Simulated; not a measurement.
# SiN2H (doublet): from Hartree-Fock to the top rungs, cc-pVTZ

Aim: climb from Hartree-Fock through coupled cluster for SiN2H (doublet) at one geometry and basis, and see what each rung misses.

The runs use an electronic-structure code, Gaussian basis; cc-pVTZ, core rule «outside noble gas», up to 7 orbitals frozen.

Plan: UHF; CCSD(T) on ROHF; CCSD(T) on UHF; BCCD(T) on ROHF; CCSDT(Q) on ROHF; CCSDT(Q) on UHF.

5 further runs of the same task are left out: 5 set aside as unsound or not needed.

### 1 The system

The geometry is a PBE0/def2-TZVP stationary point (not a proven minimum).

4 atoms, charge 0, spin multiplicity 2.

Atoms are counted from 1 here; the program's logs count them from 0.

Bond lengths: N1–Si2 1.573 Å, N1–H4 1.008 Å, Si2–N3 1.633 Å. Angles: Si2–N1–H4 130.0°, N1–Si2–N3 168.7°.

In the tables R marks a restricted open-shell determinant and U an unrestricted one; energies count from the table's Hartree-Fock row.

### 2 UHF

in.yaml

```yaml
crystal:
  periodic: [false, false, false]
  atoms:
    - {symbol: N, position_ang: [-0.000015, -0.250733, 1.000239]}
    - {symbol: Si, position_ang: [-0.000065, -0.038456, -0.558024]}
    - {symbol: N, position_ang: [0.000006, -0.137998, -2.188354]}
    - {symbol: H, position_ang: [0.000075, 0.427188, 1.746138]}
basis:
  gaussian: {orbitals: cc-pVTZ}
magnetization: {spin_polarized: true, initial_magnetization: 1}
hamiltonian: {xc: hf}
output: {orbitals: {seedname: orbitals}}
```

Command:

```console
dft run in.yaml --threads 1 --pin off --events-out ev --progress --plain --max-ram 2560MiB --backend cpu
```

Standard output:

```text
Functional definition: HF
  name "HF"
  cite "Fock, Z. Phys. 61, 126 (1930) doi:10.1007/BF01340294"
  parent pbe
  exchange = exact_x
  correlation = 0
853 factors; their error is unknown
mean field evaluation 1: about -10835.1867 eV, gradient 2.7e1 eV
mean field evaluation 2: about -10837.1147 eV, gradient 1.9e1 eV
mean field evaluation 4: about -10838.7981 eV, gradient 1.6e0 eV
mean field evaluation 8: about -10838.8251 eV, gradient 2.2e-1 eV
mean field evaluation 16: about -10839.0431 eV, gradient 3.3e-5 eV
mean field evaluation 32: about -10838.9809 eV, gradient 1.8e-1 eV
mean field evaluation 64: about -10838.8979 eV, gradient 1.0e-1 eV
mean field evaluation 96: about -10838.9930 eV, gradient 3.9e-1 eV
mean field evaluation 128: about -10834.2929 eV, gradient 9.7e0 eV
mean field evaluation 160: about -10838.9301 eV, gradient 1.9e0 eV
mean field evaluation 192: about -10837.2680 eV, gradient 2.3e0 eV
mean field evaluation 224: about -10839.0431 eV, gradient 7.9e-3 eV
mean field evaluation 256: about -10838.9473 eV, gradient 9.1e-1 eV
mean field -10839.04313594 eV, -398.3274882785 hartree, gradient 7.1e-6 eV, S^2 0.817331; 6 other end points of the search recorded, 0 dependent functions left out
reference -10839.04313594 eV, -398.3274882785 hartree; 15, 14 occupied and 93, 94 virtual orbitals, 853 factors
Total energy: -10839.04313594 eV, -398.3274882785 hartree
```

It took 10 s on 1 thread of AMD EPYC 7R13, shared host; peak memory 0.26 GiB.

From the report: ⟨S²⟩ of the determinant 0.817 (pure doublet: 0.75).

### 3 CCSD(T) on ROHF

Changes to in.yaml since step 2:

```diff
@@ -9,4 +9,4 @@
   gaussian: {orbitals: cc-pVTZ}
-magnetization: {spin_polarized: true, initial_magnetization: 1}
-hamiltonian: {xc: hf}
-output: {orbitals: {seedname: orbitals}}
+magnetization: {spin_polarized: false, initial_magnetization: 1}
+correlation: {method: ccsd_t, electrons: outside_noble_gas}
+output: {forces: true}
```

Command:

```console
dft run in.yaml --threads 2 --pin off --events-out ev --progress --plain --max-ram 15360MiB --backend cuda --devices 0, --max-vram 18GiB
```

Standard output:

```text
Functional definition: HF
  name "HF"
  cite "Fock, Z. Phys. 61, 126 (1930) doi:10.1007/BF01340294"
  parent pbe
  exchange = exact_x
  correlation = 0
651 factors; integrals over basis functions are off by at most 1.7e-3 eV
mean field evaluation 1: about -10835.3461 eV, gradient 3.8e1 eV
mean field evaluation 2: about -10835.3593 eV, gradient 3.8e1 eV
mean field evaluation 4: about -10838.8421 eV, gradient 3.5e0 eV
mean field evaluation 8: about -10838.9026 eV, gradient 3.0e-1 eV
mean field evaluation 16: about -10835.3459 eV, gradient 3.8e1 eV
mean field evaluation 32: about -10838.7932 eV, gradient 3.9e0 eV
mean field evaluation 64: about -10838.7813 eV, gradient 1.5e-1 eV
mean field evaluation 96: about -10838.8949 eV, gradient 1.5e-1 eV
mean field evaluation 128: about -10838.7819 eV, gradient 4.5e-4 eV
mean field evaluation 160: about -10828.3039 eV, gradient 4.5e1 eV
mean field evaluation 192: about -10838.7819 eV, gradient 9.3e-4 eV
mean field evaluation 224: about -10834.5874 eV, gradient 4.8e-1 eV
mean field evaluation 256: about -10838.8871 eV, gradient 1.0e0 eV
mean field evaluation 288: about -10830.2719 eV, gradient 2.4e-1 eV
mean field evaluation 320: about -10836.9837 eV, gradient 1.2e-3 eV
mean field evaluation 352: about -10824.0178 eV, gradient 7.1e0 eV
mean field -10838.90387567 eV, -398.3223705581 hartree, gradient 1.6e-6 eV, S^2 0.750000; 8 other end points of the search recorded, 0 dependent functions left out
mean field evaluation 384: about -10839.0155 eV, gradient 1.8e0 eV
mean field evaluation 416: about -10838.9467 eV, gradient 1.9e0 eV
determinant -10838.90387567 eV, -398.3223705581 hartree, with singles and doubles -10852.60094268 eV, -398.8257284865 hartree
determinant -10838.78193494 eV, -398.3178893187 hartree, with singles and doubles -10852.43100702 eV, -398.8194834661 hartree
determinant -10836.98366840 eV, -398.2518042422 hartree, with singles and doubles -10850.81383706 eV, -398.7600535662 hartree
determinant -10838.90387567 eV, -398.3223705581 hartree, with singles and doubles -10852.51712248 eV, -398.8226481509 hartree
determinant -10838.78193494 eV, -398.3178893187 hartree, with singles and doubles -10852.34190979 eV, -398.8162092031 hartree
7 core orbitals not correlated: weight in the atoms' cores, before any rotation towards them, 1.000 or more for the frozen orbitals, at most 0.000 for the correlated occupied ones
reference -10838.90387567 eV, -398.3223705581 hartree; 8, 7 occupied and 93, 94 virtual orbitals, 651 factors
second order -13.17137507 eV of doubles, -0.07080518 eV of singles
cycle   1  -13.61324722 eV  change   -4.1e-7 eV  update   2.9e-6
cycle   2  -13.61324862 eV  change   -1.4e-6 eV  update   2.0e-6
cycle   3  -13.61324888 eV  change   -2.6e-7 eV  update   1.4e-6
cycle   4  -13.61324950 eV  change   -6.2e-7 eV  update   4.5e-7
cycle   5  -13.61324927 eV  change    2.3e-7 eV  update   3.0e-7
cycle   6  -13.61324920 eV  change    6.8e-8 eV  update   1.9e-7
cycle   7  -13.61324929 eV  change   -8.3e-8 eV  update   1.4e-7
cycle   8  -13.61324927 eV  change    1.8e-8 eV  update   1.3e-7
cycle   9  -13.61324929 eV  change   -1.9e-8 eV  update   1.2e-7
cycle   1  -13.61325196 eV  update   2.9e-7
cycle   2  -13.61325274 eV  change   -7.8e-7 eV  update   1.6e-7
cycle   3  -13.61325295 eV  change   -2.1e-7 eV  update   1.2e-7
cycle   4  -13.61325304 eV  change   -9.1e-8 eV  update   1.1e-7
cycle   5  -13.61325305 eV  change   -9.3e-9 eV  update   1.1e-7
cycle   6  -13.61325305 eV  change    3.4e-9 eV  update   9.9e-8
cycle   7  -13.61325309 eV  change   -4.3e-8 eV  update   9.2e-8
cycle   8  -13.61325312 eV  change   -2.9e-8 eV  update   8.1e-8
cycle   9  -13.61325308 eV  change    4.0e-8 eV  update   6.3e-8
cycle  10  -13.61325308 eV  change    4.3e-9 eV  update   4.4e-8
perturbative correction -0.78087316 eV, -0.0286965594 hartree
the calculation of the forces begins
Total energy: -10853.29800191 eV, -398.8513449407 hartree
Atom 0 at    -0.000015    -0.250733     1.000239 Å, force    -0.000002    -0.215379     0.939327 eV/Å
Atom 1 at    -0.000065    -0.038456    -0.558024 Å, force     0.000075     0.257297    -0.172381 eV/Å
Atom 2 at     0.000006    -0.137998    -2.188354 Å, force    -0.000042    -0.076852    -0.754958 eV/Å
Atom 3 at     0.000075     0.427188     1.746138 Å, force    -0.000032     0.034934    -0.011989 eV/Å
Dipole moment:    -0.000023     0.271516     0.437744 e Å
```

Wall time 11 s (1 × H100 (card shared with other runs) with 2 threads of AMD EPYC 7R13, shared host); peak host memory 1 GiB.

From the report: correlation -14.3941 eV; T1 0.036; largest double amplitude 0.07.

### 4 CCSD(T) on UHF

Changes to in.yaml since step 3:

```diff
@@ -9,3 +9,3 @@
   gaussian: {orbitals: cc-pVTZ}
-magnetization: {spin_polarized: false, initial_magnetization: 1}
+magnetization: {spin_polarized: true, initial_magnetization: 1}
 correlation: {method: ccsd_t, electrons: outside_noble_gas}
```

Same command.

Standard output:

```text
Functional definition: HF
  name "HF"
  cite "Fock, Z. Phys. 61, 126 (1930) doi:10.1007/BF01340294"
  parent pbe
  exchange = exact_x
  correlation = 0
651 factors; integrals over basis functions are off by at most 1.7e-3 eV
mean field evaluation 1: about -10835.3714 eV, gradient 2.7e1 eV
mean field evaluation 2: about -10835.3846 eV, gradient 2.7e1 eV
mean field evaluation 4: about -10838.9236 eV, gradient 2.9e0 eV
mean field evaluation 8: about -10839.0327 eV, gradient 3.2e-1 eV
mean field evaluation 16: about -10839.0435 eV, gradient 2.6e-6 eV
mean field evaluation 32: about -10839.0434 eV, gradient 1.7e-2 eV
mean field evaluation 64: about -10839.0398 eV, gradient 8.2e-2 eV
mean field evaluation 96: about -10838.8936 eV, gradient 4.6e-4 eV
mean field evaluation 128: about -10838.8311 eV, gradient 7.8e-1 eV
mean field evaluation 160: about -10836.3392 eV, gradient 6.3e-1 eV
mean field evaluation 192: about -10833.5068 eV, gradient 1.9e1 eV
mean field evaluation 224: about -10836.1545 eV, gradient 9.2e-4 eV
mean field evaluation 256: about -10835.8657 eV, gradient 2.4e-4 eV
mean field evaluation 288: about -10837.1224 eV, gradient 7.2e-4 eV
mean field evaluation 320: about -10834.4193 eV, gradient 1.3e0 eV
mean field evaluation 352: about -10836.7896 eV, gradient 3.4e0 eV
mean field evaluation 384: about -10836.9082 eV, gradient 7.6e-1 eV
mean field evaluation 416: about -10837.1170 eV, gradient 2.4e-1 eV
mean field evaluation 448: about -10836.0944 eV, gradient 3.3e-1 eV
mean field evaluation 480: about -10835.8155 eV, gradient 2.5e0 eV
mean field evaluation 512: about -10835.8582 eV, gradient 1.6e-1 eV
mean field -10839.04348627 eV, -398.3275011530 hartree, gradient 2.6e-6 eV, S^2 0.817330; 17 other end points of the search recorded, 0 dependent functions left out
determinant -10839.04348627 eV, -398.3275011530 hartree, with singles and doubles -10852.61308372 eV, -398.8261746612 hartree
determinant -10838.89362534 eV, -398.3219938654 hartree, with singles and doubles -10852.44198617 eV, -398.8198869423 hartree
determinant -10837.20507565 eV, -398.2599408088 hartree, with singles and doubles -10850.82522587 eV, -398.7604720972 hartree
determinant -10837.12238070 eV, -398.2569018253 hartree, with singles and doubles -10849.34922012 eV, -398.7062298864 hartree
determinant -10836.95915451 eV, -398.2509033734 hartree, with singles and doubles -10849.25352815 eV, -398.7027132713 hartree
determinant -10836.22356604 eV, -398.2238709958 hartree, with singles and doubles -10848.84928185 eV, -398.6878574936 hartree
determinant -10836.15447436 eV, -398.2213319234 hartree, with singles and doubles -10848.78757068 eV, -398.6855896503 hartree
determinant -10835.86565274 eV, -398.2107179247 hartree, with singles and doubles -10848.26327358 eV, -398.6663220870 hartree
determinant -10839.04348627 eV, -398.3275011530 hartree, with singles and doubles -10852.52691350 eV, -398.8230079640 hartree
determinant -10838.89362534 eV, -398.3219938654 hartree, with singles and doubles -10852.34768225 eV, -398.8164213372 hartree
7 core orbitals not correlated: weight in the atoms' cores, before any rotation towards them, 1.000 or more for the frozen orbitals, at most 0.000 for the correlated occupied ones
reference -10839.04348627 eV, -398.3275011530 hartree; 8, 7 occupied and 93, 94 virtual orbitals, 651 factors
second order -13.04516219 eV of doubles, -0.00000000 eV of singles
cycle   1  -13.48342429 eV  change    2.9e-6 eV  update   3.8e-6
cycle   2  -13.48342778 eV  change   -3.5e-6 eV  update   2.7e-6
cycle   3  -13.48342814 eV  change   -3.6e-7 eV  update   2.0e-6
cycle   4  -13.48342849 eV  change   -3.4e-7 eV  update   7.4e-7
cycle   5  -13.48342850 eV  change   -1.4e-8 eV  update   4.5e-7
cycle   6  -13.48342826 eV  change    2.3e-7 eV  update   2.2e-7
cycle   7  -13.48342824 eV  change    2.2e-8 eV  update   1.4e-7
cycle   8  -13.48342812 eV  change    1.3e-7 eV  update   7.8e-8
cycle   9  -13.48342822 eV  change   -1.1e-7 eV  update   6.3e-8
perturbative correction -0.77091299 eV, -0.0283305298 hartree
the calculation of the forces begins
Total energy: -10853.29782748 eV, -398.8513385305 hartree
Atom 0 at    -0.000015    -0.250733     1.000239 Å, force    -0.000003    -0.203167     0.949824 eV/Å
Atom 1 at    -0.000065    -0.038456    -0.558024 Å, force     0.000077     0.234534    -0.238945 eV/Å
Atom 2 at     0.000006    -0.137998    -2.188354 Å, force    -0.000044    -0.064383    -0.702587 eV/Å
Atom 3 at     0.000075     0.427188     1.746138 Å, force    -0.000031     0.033016    -0.008292 eV/Å
Dipole moment:    -0.000022     0.273750     0.443638 e Å
```

Run time: 10 s. Hardware: 1 × H100 (card shared with other runs) with 2 threads of AMD EPYC 7R13, shared host; peak host memory 1 GiB.

From the report: ⟨S²⟩ of the determinant 0.817 (pure doublet: 0.75); correlation -14.2543 eV; T1 0.033; largest double amplitude 0.07.

### 5 BCCD(T) on ROHF

Changes to in.yaml since step 4:

```diff
@@ -9,4 +9,3 @@
   gaussian: {orbitals: cc-pVTZ}
-magnetization: {spin_polarized: true, initial_magnetization: 1}
-correlation: {method: ccsd_t, electrons: outside_noble_gas}
-output: {forces: true}
+magnetization: {spin_polarized: false, initial_magnetization: 1}
+correlation: {method: bccd_t, electrons: outside_noble_gas}
```

Launched as before.

Standard output:

```text
Functional definition: HF
  name "HF"
  cite "Fock, Z. Phys. 61, 126 (1930) doi:10.1007/BF01340294"
  parent pbe
  exchange = exact_x
  correlation = 0
651 factors; integrals over basis functions are off by at most 1.7e-3 eV
mean field evaluation 1: about -10835.3461 eV, gradient 3.8e1 eV
mean field evaluation 2: about -10835.3593 eV, gradient 3.8e1 eV
mean field evaluation 4: about -10838.8421 eV, gradient 3.5e0 eV
mean field evaluation 8: about -10838.9026 eV, gradient 3.0e-1 eV
mean field evaluation 16: about -10835.3459 eV, gradient 3.8e1 eV
mean field evaluation 32: about -10838.7932 eV, gradient 3.9e0 eV
mean field evaluation 64: about -10838.7813 eV, gradient 1.5e-1 eV
mean field evaluation 96: about -10838.8949 eV, gradient 1.5e-1 eV
mean field evaluation 128: about -10838.7819 eV, gradient 4.5e-4 eV
mean field evaluation 160: about -10828.3039 eV, gradient 4.5e1 eV
mean field evaluation 192: about -10838.7819 eV, gradient 9.3e-4 eV
mean field evaluation 224: about -10834.5874 eV, gradient 4.8e-1 eV
mean field evaluation 256: about -10838.8871 eV, gradient 1.0e0 eV
mean field evaluation 288: about -10830.2719 eV, gradient 2.4e-1 eV
mean field evaluation 320: about -10836.9837 eV, gradient 1.2e-3 eV
mean field evaluation 352: about -10824.0178 eV, gradient 7.1e0 eV
mean field -10838.90387567 eV, -398.3223705581 hartree, gradient 1.6e-6 eV, S^2 0.750000; 8 other end points of the search recorded, 0 dependent functions left out
mean field evaluation 384: about -10839.0155 eV, gradient 1.8e0 eV
mean field evaluation 416: about -10838.9467 eV, gradient 1.9e0 eV
determinant -10838.90387567 eV, -398.3223705581 hartree, with singles and doubles -10852.60094268 eV, -398.8257284865 hartree
determinant -10838.78193494 eV, -398.3178893187 hartree, with singles and doubles -10852.43100702 eV, -398.8194834661 hartree
determinant -10836.98366840 eV, -398.2518042422 hartree, with singles and doubles -10850.81383706 eV, -398.7600535662 hartree
determinant -10838.90387567 eV, -398.3223705581 hartree, with singles and doubles -10852.51712248 eV, -398.8226481509 hartree
determinant -10838.78193494 eV, -398.3178893187 hartree, with singles and doubles -10852.34190979 eV, -398.8162092031 hartree
7 core orbitals not correlated: weight in the atoms' cores, before any rotation towards them, 1.000 or more for the frozen orbitals, at most 0.000 for the correlated occupied ones
reference -10838.90387567 eV, -398.3223705581 hartree; 8, 7 occupied and 93, 94 virtual orbitals, 651 factors
second order -13.17137507 eV of doubles, -0.07080518 eV of singles
cycle   1  -13.50989528 eV  change    1.0e-1 eV  update   2.5e-2
cycle   2  -13.55566876 eV  change   -4.6e-2 eV  update   9.3e-3
cycle   3  -13.55392682 eV  change    1.7e-3 eV  update   4.3e-3
cycle   4  -13.54963794 eV  change    4.3e-3 eV  update   2.7e-3
cycle   5  -13.55046846 eV  change   -8.3e-4 eV  update   1.9e-3
cycle   6  -13.55115157 eV  change   -6.8e-4 eV  update   1.1e-3
cycle   7  -13.55031793 eV  change    8.3e-4 eV  update   6.1e-4
cycle   8  -13.55015561 eV  change    1.6e-4 eV  update   4.4e-4
cycle   9  -13.54998945 eV  change    1.7e-4 eV  update   2.3e-4
cycle  10  -13.55001350 eV  change   -2.4e-5 eV  update   1.2e-4
cycle  11  -13.54990704 eV  change    1.1e-4 eV  update   5.9e-5
cycle  12  -13.54997158 eV  change   -6.5e-5 eV  update   3.2e-5
cycle  13  -13.54995251 eV  change    1.9e-5 eV  update   1.8e-5
cycle  14  -13.54995548 eV  change   -3.0e-6 eV  update   8.7e-6
perturbative correction -0.84933151 eV, -0.0312123571 hartree
Total energy: -10853.30316266 eV, -398.8515345948 hartree
```

Run time: 7 s. Hardware: 1 × H100 (card shared with other runs) with 2 threads of AMD EPYC 7R13, shared host; peak host memory 0.82 GiB.

From the report: correlation -14.3993 eV; largest double amplitude 0.07.

### 6 CCSDT(Q) on ROHF

Changes to in.yaml since step 5:

```diff
@@ -10,2 +10,2 @@
 magnetization: {spin_polarized: false, initial_magnetization: 1}
-correlation: {method: bccd_t, electrons: outside_noble_gas}
+correlation: {method: ccsdt_q, electrons: outside_noble_gas}
```

The command is unchanged.

Standard output:

```text
Functional definition: HF
  name "HF"
  cite "Fock, Z. Phys. 61, 126 (1930) doi:10.1007/BF01340294"
  parent pbe
  exchange = exact_x
  correlation = 0
1340 factors; integrals over basis functions are off by at most 1.5e-7 eV
mean field evaluation 1: about -10835.3504 eV, gradient 3.8e1 eV
mean field evaluation 2: about -10835.3617 eV, gradient 3.8e1 eV
mean field evaluation 4: about -10838.8423 eV, gradient 3.5e0 eV
mean field evaluation 8: about -10838.9026 eV, gradient 3.0e-1 eV
mean field evaluation 16: about -10838.8754 eV, gradient 1.0e0 eV
mean field evaluation 32: about -10838.8906 eV, gradient 1.6e0 eV
mean field evaluation 64: about -10838.8013 eV, gradient 1.7e0 eV
mean field evaluation 96: about -10823.3108 eV, gradient 5.9e1 eV
mean field evaluation 128: about -10837.2675 eV, gradient 2.8e0 eV
mean field evaluation 160: about -10833.2229 eV, gradient 2.4e1 eV
mean field evaluation 192: about -10837.3319 eV, gradient 3.1e0 eV
mean field evaluation 224: about -10834.5884 eV, gradient 8.0e-3 eV
mean field evaluation 256: about -10838.9039 eV, gradient 3.4e-3 eV
mean field evaluation 288: about -10830.2749 eV, gradient 1.6e-1 eV
mean field evaluation 320: about -10836.9837 eV, gradient 5.5e-3 eV
mean field evaluation 352: about -10823.9421 eV, gradient 5.3e0 eV
mean field -10838.90390745 eV, -398.3223717259 hartree, gradient 6.0e-6 eV, S^2 0.750000; 8 other end points of the search recorded, 0 dependent functions left out
mean field evaluation 384: about -10838.9804 eV, gradient 2.7e-1 eV
mean field evaluation 416: about -10838.9032 eV, gradient 6.9e-1 eV
determinant -10838.90390745 eV, -398.3223717259 hartree, with singles and doubles -10852.60099631 eV, -398.8257304572 hartree
determinant -10838.78196672 eV, -398.3178904866 hartree, with singles and doubles -10852.43106136 eV, -398.8194854631 hartree
determinant -10836.98370224 eV, -398.2518054858 hartree, with singles and doubles -10850.81389273 eV, -398.7600556118 hartree
determinant -10838.90390745 eV, -398.3223717259 hartree, with singles and doubles -10852.51714321 eV, -398.8226489128 hartree
determinant -10838.78196672 eV, -398.3178904866 hartree, with singles and doubles -10852.34193097 eV, -398.8162099818 hartree
7 core orbitals not correlated: weight in the atoms' cores, before any rotation towards them, 1.000 or more for the frozen orbitals, at most 0.000 for the correlated occupied ones
reference -10838.90390745 eV, -398.3223717259 hartree; 8, 7 occupied and 93, 94 virtual orbitals, 1340 factors
second order -13.17140302 eV of doubles, -0.07080510 eV of singles
cycle   1  -13.01405461 eV  change    2.3e-1 eV  update   1.5e-1
cycle   2  -13.76813979 eV  change   -7.5e-1 eV  update   9.9e-2
cycle   3  -14.41356474 eV  change   -6.5e-1 eV  update   4.4e-2
cycle   4  -14.44945863 eV  change   -3.6e-2 eV  update   2.3e-2
cycle   5  -14.37672337 eV  change    7.3e-2 eV  update   1.8e-2
cycle   6  -14.37556073 eV  change    1.2e-3 eV  update   1.2e-2
cycle   7  -14.43387121 eV  change   -5.8e-2 eV  update   9.2e-3
cycle   8  -14.43993631 eV  change   -6.1e-3 eV  update   5.4e-3
cycle   9  -14.43032939 eV  change    9.6e-3 eV  update   3.4e-3
cycle  10  -14.43814255 eV  change   -7.8e-3 eV  update   2.0e-3
cycle  11  -14.43393334 eV  change    4.2e-3 eV  update   1.2e-3
cycle  12  -14.43365203 eV  change    2.8e-4 eV  update   7.9e-4
cycle  13  -14.43464463 eV  change   -9.9e-4 eV  update   4.4e-4
cycle  14  -14.43442421 eV  change    2.2e-4 eV  update   2.7e-4
cycle  15  -14.43418798 eV  change    2.4e-4 eV  update   1.9e-4
cycle  16  -14.43413053 eV  change    5.7e-5 eV  update   1.2e-4
cycle  17  -14.43424447 eV  change   -1.1e-4 eV  update   8.2e-5
cycle  18  -14.43419150 eV  change    5.3e-5 eV  update   4.7e-5
cycle  19  -14.43420848 eV  change   -1.7e-5 eV  update   2.8e-5
cycle  20  -14.43423419 eV  change   -2.6e-5 eV  update   1.6e-5
cycle  21  -14.43421194 eV  change    2.2e-5 eV  update   9.6e-6
cycle  22  -14.43420685 eV  change    5.1e-6 eV  update   6.4e-6
cycle  23  -14.43420565 eV  change    1.2e-6 eV  update   4.1e-6
cycle  24  -14.43420560 eV  change    5.6e-8 eV  update   2.7e-6
cycle  25  -14.43420443 eV  change    1.2e-6 eV  update   1.9e-6
cycle  26  -14.43420609 eV  change   -1.7e-6 eV  update   1.2e-6
cycle  27  -14.43420735 eV  change   -1.3e-6 eV  update   8.8e-7
perturbative correction -0.07407831 eV, -0.0027223275 hartree
Total energy: -10853.41219311 eV, -398.8555413897 hartree
```

Wall time 3.1 min (1 × H100 (card shared with other runs) with 2 threads of AMD EPYC 7R13, shared host); peak host memory 1.9 GiB.

From the report: correlation -14.5083 eV; T1 0.045; largest double amplitude 0.10.

[end of part 1 of 2]
